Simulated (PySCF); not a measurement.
# lithium hydroxide (LiHO): geometry, NMR shifts, spin-spin couplings, electronic excitations and core binding energies

What NMR shifts, spin-spin couplings, electronic excitations and core binding energies should lithium hydroxide (LiHO) (`[Li][OH]`) show?

The runs use PySCF 2.14.0, with density-fitted response routines of our own; the level of theory stands in each step. All values are computed, except where a source is named. Atoms count from 0, in the outputs and in this text.

## (1) The molecule as given

3 atoms, charge 0, multiplicity 1; geometry from: GFN2-xTB.

Bonds of the start (Å): Li0–O1 1.52, O1–H2 0.95.

## (2) Optimising the geometry at PBE0-D3(BJ)/def2-SVP

Job settings and geometry (Å):

```
{"job": {"xc": "PBE0", "basis": "def2-SVP", "d3": "d3bj", "grid": 1, "kind": "geom"}, "charge": 0, "multiplicity": 1}
Li     1.334750     0.117860    -0.013090
O     -0.183560    -0.016180    -0.007780
H     -1.128230    -0.106760    -0.004240
```

**Question.** This job is followed by: GIAO PBE0/pcSseg-1 NMR shielding, non-relativistic, gas phase; B3LYP/pcJ-1 indirect spin-spin coupling, non-relativistic, gas phase; TDDFT PBE0/def2-SVPD, vertical, gas phase, core orbitals frozen in the response; GIAO mPW1PW91/pcSseg-2 NMR shielding, non-relativistic, gas phase; delta-SCF UKS SCAN, pcX-2 on the ionised atom, pcseg-1 elsewhere, spin-free X2C. What will the session give for the following? point group; rotational constants (main isotopes); 1H shifts against TMS (PBE0/pcSseg-1); 17O shifts against H2O (PBE0/pcSseg-1); shieldings of Li (PBE0/pcSseg-1); largest coupling of the table (B3LYP/pcJ-1); lowest singlet (PBE0/def2-SVPD); brightest single state of those computed; lowest triplet; vertical ionisation energy (ΔSCF); Li1s binding energies, SCAN/pcX-2; O1s binding energies, SCAN/pcX-2; range of the shielding of O1.

As calculated:

| quantity | value |
| --- | --- |
| point group | C∞v |
| rotational constants (main isotopes) | 36.85, 36.85 GHz |
| 1H shifts against TMS (PBE0/pcSseg-1) | -0.99 ppm |
| 17O shifts against H2O (PBE0/pcSseg-1) | 5.5 ppm |
| shieldings of Li (PBE0/pcSseg-1) | Li0 89.7 ppm |
| largest coupling of the table (B3LYP/pcJ-1) | 1J(O,H) O1–H2, -93.9 Hz |
| lowest singlet (PBE0/def2-SVPD) | 4.36 eV (284 nm), f = 0.029 |
| brightest single state of those computed | state 6, 6.09 eV, f = 0.052 |
| lowest triplet | 4.27 eV |
| vertical ionisation energy (ΔSCF) | 9.29 eV |
| Li1s binding energies, SCAN/pcX-2 | Li0 63.31 eV |
| O1s binding energies, SCAN/pcX-2 | O1 535.06 eV |
| range of the shielding of O1 | 315.7 to 329.1 ppm |

Over 3 steps the energy fell by 0.009 eV; of the close pairs, Li0–O1 changed most, 1.524 to 1.552 Å. No frequency check was run at this level, so the end point may be a saddle. At PBE0/pcSseg-1: The largest span, 126 ppm, is at O1, where the paramagnetic term is -61 ppm. In the run at B3LYP/pcJ-1, the largest coupling of the table is O1–H2, -93.9 Hz, of which the Fermi-contact term gives -76.8 Hz. The first singlet state (HOMO→LUMO 0.98) lies at 4.36 eV and is weak; of the 10 states computed, the strongest absorption comes from states 6 to 7 together at 6.09 eV. The lowest triplet lies 0.09 eV below the lowest singlet (triplets in Tamm-Dancoff, singlets in full TDDFT). The orbital energy would give 6.40 eV for ionisation, ΔSCF gives 9.29 eV. The dipole moment, 4.38 D, compares with 4.75 D measured. In ppm, O1 moves most: its shielding spreads over 13.4 ppm, from 315.7 (mPW1PW91/pcSseg-2) to 329.1 (PBE0/pcSseg-1).

**Sources of the measured values.**

From NIST CCCBDB Release 22 (SRD 101), experimental dipoles, for the gas: dipole moment 4.755 D.

Run times: 6 timed runs behind this (inputs of 3 atoms) took 0.6 to 1 s of wall time each (median 0.85 s), on one thread (processor not recorded). Among them: B3LYP/pcJ-1 indirect spin-spin coupling, 0.6 s; PBE0/pcSseg-1 NMR shielding, 0.8 s; mPW1PW91/pcSseg-2 NMR shielding, 0.8 s; PBE0-D3(BJ)/def2-SVP geometry optimisation, 0.9 s; TDDFT PBE0/def2-SVPD, 1 s. Each time covers all that its run computed.
